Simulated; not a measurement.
Al (fcc (Cu type)): measured values beside static-lattice DFT from the program (plane waves, PAW), each functional on its own relaxed cell.

Basis and source of the measured values:
- a, V: static lattice; 0 K; static lattice: zero-point anharmonic expansion removed; as given in Daniel Mejia-Rodriguez, S. B. Trickey, Physical review. B. (2018), arXiv:1807.09216
- B₀: static lattice; 0 K; corrected for temperature and zero-point phonon effects; as given in H. Levämäki, M. P. J. Punkkinen, K. Kokko et al., Physical Review B (2014), arXiv:1402.3671
- C11, C12, C44: 0 K or low temperature; 0 K; low-temperature values given for 0 K; zero-point effects included; as given in Changle Li, Song Lu, Levente Vitos, Scripta Materialia (2021), arXiv:2102.01972

| quantity | measured | LDA | PBE | PBE+D3(BJ) | PBEsol | r²SCAN | r²SCAN+D4 |
|---|---|---|---|---|---|---|---|
| a (Å) | 4.018 | 3.984 | 4.040 | 3.982 | 4.014 | 3.992 | ? |
| V (Å³/atom) | 16.22 | 15.80 | 16.49 | 15.79 | 16.17 | 15.90 | ? |
| B₀ (GPa) | 80.8 | 83.0 | 77.8 | 85.4 | 82.4 | 91.7 | ? |
| C11 (GPa) | 114 | 122 | 114 | 128 | 119 | 142 | ? |
| C12 (GPa) | 61.9 | 65.1 | 59.9 | 65.8 | 64.1 | 68.2 | ? |
| C44 (GPa) | 31.6 | 35.9 | 37.2 | 41.0 | 36.6 | 45.6 | ? |

Question: What belongs in the gaps?

Answer: 
- a (Å), r²SCAN+D4: 3.976
- V (Å³/atom), r²SCAN+D4: 15.72
- B₀ (GPa), r²SCAN+D4: 94.9
- C11 (GPa), r²SCAN+D4: 147
- C12 (GPa), r²SCAN+D4: 70.0
- C44 (GPa), r²SCAN+D4: 48.6

Errors where the measurement is reduced to the static lattice: a: LDA -0.9 %, PBE 0.5 %, PBE+D3(BJ) -0.9 %, PBEsol -0.1 %, r²SCAN -0.6 %, r²SCAN+D4 -1.0 %; V: LDA -2.6 %, PBE 1.7 %, PBE+D3(BJ) -2.6 %, PBEsol -0.3 %, r²SCAN -1.9 %, r²SCAN+D4 -3.1 %; B₀: LDA 2.7 %, PBE -3.7 %, PBE+D3(BJ) 5.8 %, PBEsol 2.0 %, r²SCAN 13.4 %, r²SCAN+D4 17.5 %.

Where the basis is not the static lattice, differences also hold thermal and zero-point effects, which the calculations leave out.

All cells were relaxed under the symmetry of their starts (and spin orders); stability against distortions was not tested throughout.

Potentials: the later of the program's two PAW sets.

The program is a plane-wave DFT code.
